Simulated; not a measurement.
# CHSi (doublet): one geometry, many settings at distance Si1–C2 = 1.683 Å

Aim: run CHSi (doublet) at one geometry under a spread of methods and options, and see what each costs and gives.

Program: an electronic-structure code, Gaussian basis. Level of theory: the settings change from run to run. These are calculated values, not measurements.

26 further runs of the same task are left out: 6 for a known fault of the program, 3 for a mislabelled method, 12 that didn't finish, 5 set aside as unsound or not needed.

### 1 The system

The geometry derives from a PBE0/def2-TZVP stationary point (not a proven minimum). One bond is set to the value named and the two fragments are kept rigid.

3 atoms, charge 0, spin multiplicity 2.

Atoms are counted from 1 here; the program's logs count them from 0.

Bond lengths: Si1–C2 1.682 Å, C2–H3 1.079 Å. Angles: Si1–C2–H3 180.0°.

### 2 CASSCF(3,8)/cc-pVDZ

in.yaml reads:

```yaml
crystal:
  periodic: [false, false, false]
  atoms:
    - {symbol: Si, position_ang: [0.000000, 0.000000, 1.481442]}
    - {symbol: C, position_ang: [0.000000, 0.000000, -0.201009]}
    - {symbol: H, position_ang: [0.000000, 0.000000, -1.280432]}
basis:
  gaussian: {orbitals: cc-pVDZ, point_charges: [{charge: -1.00, position_ang: [4.908, 0.048, 0.552]}]}
magnetization: {spin_polarized: false, initial_magnetization: 1}
correlation: {active_space: {window: {electrons: 3, orbitals: 8}}}
scf: {lower_state_search: off}
output: {forces: true}
```

The run is started by

```console
> dft run in.yaml --threads 1 --pin off --events-out ev --progress --plain --max-ram 2393MiB
```

The log of the run:

```text
Functional definition: HF
  name "HF"
  cite "Fock, Z. Phys. 61, 126 (1930) doi:10.1007/BF01340294"
  parent pbe
  exchange = exact_x
  correlation = 0
these checks for a lower state are left out or cut short: stability, starts, cluster_reference, orbital_swaps, neighbouring_geometries, increment
362 factors; integrals over basis functions are off by at most 9.4e-4 eV
mean field evaluation 1: about -8903.9665 eV, gradient 1.6e1 eV
mean field evaluation 2: about -8903.9690 eV, gradient 1.6e1 eV
mean field evaluation 4: about -8904.9867 eV, gradient 2.7e0 eV
mean field evaluation 8: about -8905.0323 eV, gradient 9.2e-3 eV
mean field -8905.03228278 eV, -327.2539003444 hartree, gradient 1.5e-6 eV, S^2 0.750000; 0 other end points of the search recorded, 0 dependent functions left out
reference -8905.03228278 eV, -327.2539003444 hartree; 11, 10 occupied and 26, 27 virtual orbitals, 362 factors
state -8906.27816409 eV, -327.2996856380 hartree
the calculation of the forces begins
Total energy: -8906.27816409 eV, -327.2996856380 hartree
Atom 0 at     0.000000     0.000000     1.481442 Å, force     0.110412     0.001080     0.563855 eV/Å
Atom 1 at     0.000000     0.000000    -0.201009 Å, force    -0.113403    -0.001109    -0.702806 eV/Å
Atom 2 at     0.000000     0.000000    -1.280432 Å, force     0.067007     0.000655     0.125661 eV/Å
Dipole moment:     0.147503     0.001443    -0.121166 e Å
Checks for a lower state left out: stability, starts, cluster_reference, orbital_swaps, neighbouring_geometries, increment
```

It took 1.4 s on 1 thread of Arm Neoverse N1, shared host.

From the report: 224 determinants; active occupations 1.91, 0.98, 0.08, 0.02, 0.00, 0.00, 0.00, 0.00.

### 3 CASSCF(5,5)/cc-pVDZ

in.yaml reads:

```yaml
crystal:
  periodic: [false, false, false]
  atoms:
    - {symbol: Si, position_ang: [0.000000, 0.000000, 1.481442]}
    - {symbol: C, position_ang: [0.000000, 0.000000, -0.201009]}
    - {symbol: H, position_ang: [0.000000, 0.000000, -1.280432]}
basis:
  gaussian: {orbitals: cc-pVDZ}
magnetization: {spin_polarized: false, initial_magnetization: 1}
correlation: {active_space: {window: {electrons: 5, orbitals: 5}}}
```

Launched as before.

The log of the run:

```text
Functional definition: HF
  name "HF"
  cite "Fock, Z. Phys. 61, 126 (1930) doi:10.1007/BF01340294"
  parent pbe
  exchange = exact_x
  correlation = 0
362 factors; integrals over basis functions are off by at most 9.4e-4 eV
mean field evaluation 1: about -8903.8767 eV, gradient 1.7e1 eV
mean field evaluation 2: about -8903.8792 eV, gradient 1.7e1 eV
mean field evaluation 4: about -8904.8967 eV, gradient 2.7e0 eV
mean field evaluation 8: about -8904.9391 eV, gradient 7.9e-3 eV
mean field evaluation 16: about -8902.4469 eV, gradient 3.1e-1 eV
mean field evaluation 32: about -8902.5652 eV, gradient 1.4e0 eV
mean field -8904.93905463 eV, -327.2504742732 hartree, gradient 2.0e-6 eV, S^2 0.750000; 6 other end points of the search recorded, 0 dependent functions left out
reference -8904.93905463 eV, -327.2504742732 hartree; 11, 10 occupied and 26, 27 virtual orbitals, 362 factors
state -8906.24382995 eV, -327.2984238819 hartree
Total energy: -8906.24382995 eV, -327.2984238819 hartree
```

Wall time 1.3 s (1 thread of Arm Neoverse N1, shared host).

From the report: 100 determinants; active occupations 1.94, 1.90, 0.99, 0.10, 0.06.

### 4 BCCD(T) on ROHF/cc-pVDZ

Changes to in.yaml since step 3:

```diff
@@ -9,2 +9,3 @@
 magnetization: {spin_polarized: false, initial_magnetization: 1}
-correlation: {active_space: {window: {electrons: 5, orbitals: 5}}}
+correlation: {method: bccd_t, electrons: outside_noble_gas}
+accuracy: high
```

The command is unchanged.

The log of the run, cut to the lines that bear on the results:

```text
Functional definition: HF
  name "HF"
  cite "Fock, Z. Phys. 61, 126 (1930) doi:10.1007/BF01340294"
  parent pbe
[...]
717 factors; integrals over basis functions are off by at most 2.8e-9 eV
[...]
mean field -8904.93909388 eV, -327.2504757156 hartree, gradient 6.4e-8 eV, S^2 0.750000; 6 other end points of the search recorded, 0 dependent functions left out
[...]
determinant -8904.93909388 eV, -327.2504757156 hartree, with singles and doubles -8910.84796783 eV, -327.4676228279 hartree
determinant -8902.44783102 eV, -327.1589234941 hartree, with singles and doubles -8909.21307503 eV, -327.4075416260 hartree
6 core orbitals not correlated: weight in the atoms' cores, before any rotation towards them, 1.000 or more for the frozen orbitals, at most 0.000 for the correlated occupied ones
reference -8904.93909388 eV, -327.2504757156 hartree; 5, 4 occupied and 26, 27 virtual orbitals, 717 factors
second order -5.08624280 eV of doubles, -0.04501958 eV of singles
cycle   1  -5.89260497 eV  change    1.6e-2 eV  update   1.1e-2
[...]
cycle  26  -5.89593681 eV  change  -8.1e-10 eV  update  6.8e-10
perturbative correction -0.26621138 eV, -0.0097830879 hartree
Total energy: -8911.10124208 eV, -327.4769304850 hartree
```

Run time: 4.9 s. Hardware: 1 thread of Arm Neoverse N1, shared host.

From the report: correlation -6.1621 eV; largest double amplitude 0.12.

### 5 CCSDT on ROHF/STO-3G

Changes to in.yaml since step 4:

```diff
@@ -7,5 +7,4 @@
 basis:
-  gaussian: {orbitals: cc-pVDZ}
+  gaussian: {orbitals: STO-3G}
 magnetization: {spin_polarized: false, initial_magnetization: 1}
-correlation: {method: bccd_t, electrons: outside_noble_gas}
-accuracy: high
+correlation: {method: ccsdt, electrons: outside_noble_gas}
```

Launched as before.

The log of the run, cut to the lines that bear on the results:

```text
Functional definition: HF
  name "HF"
  cite "Fock, Z. Phys. 61, 126 (1930) doi:10.1007/BF01340294"
  parent pbe
[...]
242 factors; integrals over basis functions are off by at most 2.8e-8 eV
[...]
mean field -8799.91885011 eV, -323.3910529423 hartree, gradient 6.8e-6 eV, S^2 0.750000; 9 other end points of the search recorded, 0 dependent functions left out
[...]
determinant -8799.91885011 eV, -323.3910529423 hartree, with singles and doubles -8803.37795782 eV, -323.5181728059 hartree
determinant -8796.56256665 eV, -323.2677118002 hartree, with singles and doubles -8801.91047294 eV, -323.4642437314 hartree
determinant -8788.12043787 eV, -322.9574692897 hartree, with singles and doubles -8792.17404984 eV, -323.1064367821 hartree
determinant -8799.83787185 eV, -323.3880770462 hartree, with singles and doubles -8803.41437028 eV, -323.5195109390 hartree
determinant -8799.83787185 eV, -323.3880770462 hartree, with singles and doubles -8803.41891725 eV, -323.5196780371 hartree
determinant -8799.91885011 eV, -323.3910529423 hartree, with singles and doubles -8803.38338663 eV, -323.5183723110 hartree
unrestricted determinant -8800.63465921 eV, -323.4173584415 hartree, S^2 1.3335
6 core orbitals not correlated: weight in the atoms' cores, before any rotation towards them, 1.000 or more for the frozen orbitals, at most 0.000 for the correlated occupied ones
reference -8799.91885011 eV, -323.3910529423 hartree; 5, 4 occupied and 4, 5 virtual orbitals, 242 factors
second order -2.81707943 eV of doubles, -0.02702527 eV of singles
cycle   1  -3.09638772 eV  change   -2.5e-1 eV  update   1.1e-1
[...]
cycle  16  -3.60388522 eV  change   -6.6e-7 eV  update   9.6e-7
Total energy: -8803.52273533 eV, -323.5234932814 hartree
```

Run time: 1.8 s. Hardware: 1 thread of Arm Neoverse N1, shared host.

From the report: correlation -3.6039 eV; T1 0.026; largest double amplitude 0.22.

### 6 CCSDT(Q) on ROHF/cc-pVDZ

Changes to in.yaml since step 5:

```diff
@@ -7,4 +7,4 @@
 basis:
-  gaussian: {orbitals: STO-3G}
+  gaussian: {orbitals: cc-pVDZ}
 magnetization: {spin_polarized: false, initial_magnetization: 1}
-correlation: {method: ccsdt, electrons: outside_noble_gas}
+correlation: {method: ccsdt_q, electrons: outside_noble_gas, diis_vectors: 12}
```

The command is unchanged.

The log of the run, cut to the lines that bear on the results:

```text
Functional definition: HF
  name "HF"
  cite "Fock, Z. Phys. 61, 126 (1930) doi:10.1007/BF01340294"
  parent pbe
[...]
662 factors; integrals over basis functions are off by at most 1.5e-7 eV
[...]
mean field -8904.93909383 eV, -327.2504757137 hartree, gradient 2.0e-6 eV, S^2 0.750000; 6 other end points of the search recorded, 0 dependent functions left out
[...]
determinant -8904.93909383 eV, -327.2504757137 hartree, with singles and doubles -8910.84796732 eV, -327.4676228095 hartree
determinant -8902.44783097 eV, -327.1589234922 hartree, with singles and doubles -8909.21307453 eV, -327.4075416076 hartree
6 core orbitals not correlated: weight in the atoms' cores, before any rotation towards them, 1.000 or more for the frozen orbitals, at most 0.000 for the correlated occupied ones
reference -8904.93909383 eV, -327.2504757137 hartree; 5, 4 occupied and 26, 27 virtual orbitals, 662 factors
second order -5.08624278 eV of doubles, -0.04501958 eV of singles
cycle   1  -5.60471235 eV  change   -4.7e-1 eV  update   9.3e-2
[...]
cycle  18  -6.19886164 eV  change   -2.9e-7 eV  update   9.2e-7
perturbative correction -0.02347554 eV, -0.0008627102 hartree
Total energy: -8911.16143101 eV, -327.4791423875 hartree
```

Run time: 14 s. Hardware: 1 thread of Arm Neoverse N1, shared host.

From the report: correlation -6.2223 eV; T1 0.024; largest double amplitude 0.14.

### 7 CCSDT(Q)/B on UHF/6-31G*

in.yaml reads:

```yaml
crystal:
  periodic: [false, false, false]
  atoms:
    - {symbol: Si, position_ang: [0.000000, 0.000000, 1.481442]}
    - {symbol: C, position_ang: [0.000000, 0.000000, -0.201009]}
    - {symbol: H, position_ang: [0.000000, 0.000000, -1.280432]}
basis:
  gaussian: {orbitals: "6-31G*", point_charges: [{charge: 0.50, position_ang: [4.867, 0.655, -0.923]}]}
magnetization: {spin_polarized: true, initial_magnetization: 1}
correlation: {method: ccsdt_q_b, electrons: outside_noble_gas}
output: {forces: true}
```

Launched as before.

The log of the run, cut to the lines that bear on the results:

```text
Functional definition: HF
  name "HF"
  cite "Fock, Z. Phys. 61, 126 (1930) doi:10.1007/BF01340294"
  parent pbe
[...]
594 factors; integrals over basis functions are off by at most 1.9e-7 eV
[...]
mean field -8904.62312362 eV, -327.2388640228 hartree, gradient 2.3e-6 eV, S^2 1.099989; 14 other end points of the search recorded, 0 dependent functions left out
determinant -8904.62312362 eV, -327.2388640228 hartree, with singles and doubles -8910.01816263 eV, -327.4371280495 hartree
determinant -8904.57203974 eV, -327.2369867248 hartree, with singles and doubles -8909.97309953 eV, -327.4354720109 hartree
determinant -8903.35625711 eV, -327.1923075372 hartree, with singles and doubles -8908.39030214 eV, -327.3773052798 hartree
determinant -8902.23859862 eV, -327.1512343452 hartree, with singles and doubles -8908.27715371 eV, -327.3731471516 hartree
[...]
6 core orbitals not correlated: weight in the atoms' cores, before any rotation towards them, 1.000 or more for the frozen orbitals, at most 0.000 for the correlated occupied ones
reference -8904.62312362 eV, -327.2388640228 hartree; 5, 4 occupied and 25, 26 virtual orbitals, 594 factors
second order -4.28425058 eV of doubles, -0.00000000 eV of singles
cycle   1  -4.81275410 eV  change   -5.3e-1 eV  update   1.0e-1
[...]
cycle   2  -5.68058227 eV  change   -1.9e-8 eV  update   1.9e-8
perturbative correction -0.01941389 eV, -0.0007134471 hartree
[...]
Total energy: -8910.32311978 eV, -327.4483350180 hartree
Atom 0 at     0.000000     0.000000     1.481442 Å, force    -0.023449    -0.003156     0.917314 eV/Å
Atom 1 at     0.000000     0.000000    -0.201009 Å, force     0.124372     0.016738    -0.716870 eV/Å
Atom 2 at     0.000000     0.000000    -1.280432 Å, force    -0.082494    -0.011102    -0.213368 eV/Å
Dipole moment:    -0.057853    -0.007786    -0.109731 e Å
```

It took 2.5 min on 1 thread of Arm Neoverse N1, shared host; peak memory 0.73 GiB.

From the report: ⟨S²⟩ of the determinant 1.100 (pure doublet: 0.75); correlation -5.7000 eV; T1 0.080; largest double amplitude 0.17.

### 8 The runs in one table

Where basis and cores are those of an earlier UCCSDT(Q)/cc-pVDZ run (-8911.1645 eV), and the state is the same kind, the miss against it is given.

```csv
level,correlated,functions,energy (eV),from UCCSDT(Q) (meV),time
"CASSCF(3,8)/cc-pVDZ (beside a point charge)",,37,-8906.2782,,1.4 s
"CASSCF(5,5)/cc-pVDZ",,37,-8906.2438,4920.6,1.3 s
BCCD(T) on ROHF/cc-pVDZ,outside noble gas,37,-8911.1012,63.2,4.9 s
CCSDT on ROHF/STO-3G,outside noble gas,15,-8803.5227,,1.8 s
CCSDT(Q) on ROHF/cc-pVDZ,outside noble gas,37,-8911.1614,3.0,14 s
CCSDT(Q)/B on UHF/6-31G* (beside a point charge),outside noble gas,36,-8910.3231,,2.5 min
```

### 9 What came out

| quantity | value |
| --- | --- |
| runs | 6 |
| quickest | CASSCF(5,5)/cc-pVDZ, 1.3 s |
| slowest | CCSDT(Q)/B on UHF/6-31G* (beside a point charge), 2.5 min |

What this shows: Total energies in different bases, with other cores or another treatment of relativity can't be set against each other. CCSDT(Q)/B on UHF/6-31G* (beside a point charge) took 115 times as long as CASSCF(5,5)/cc-pVDZ; the jobs differ in more than the method. Among the correlated runs with a miss given, it spans +3 to +63 meV. Hartree-Fock, CASSCF and CASCI lack dynamic correlation by design.
